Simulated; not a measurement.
AlNi (CsCl type, Pm-3m), plane-wave PAW PBEsol, all energies at zero smearing, with the estimated change up to a 700 eV cutoff added, with one set of potentials and settings (totals compare only within such a set). Cell of 2 atoms (1 Al, 1 Ni): -6330.876 eV.

| element | reference phase | E (eV/atom) |
|---|---|---|
| Al | Fm-3m, 1 atoms in the cell | -524.5512 |
| Ni | Fm-3m, 1 atoms in the cell, spin-polarised | -5804.9838 |

Formation energy per atom, worked out: (-6330.876 − 1×(-524.5512) − 1×(-5804.9838))/2 = -0.670 eV/atom (-65 kJ per mol of atoms), at 0 K, without zero-point energy or fitted corrections.

Measured, for comparison: ΔH_f (eV/atom) -0.64 [room temperature; 298 K; as given in Amanda Wang, Ryan Kingsbury, Matthew McDermott et al., Scientific Reports (2021), doi:10.1038/s41598-021-94550-5] against -0.67. The calculation is for a static lattice.

The PBEsol relaxation kept the symmetry of its start; of distortions, only those at the zone centre were tested. No spin polarisation was allowed. The references are the lowest solids computed at this level, not always the standard phases.

Potentials: the earlier of the program's two PAW sets. The files were generated under PBE; for other functionals the program regenerates the frozen cores, and for LDA and PBEsol the local potential too.
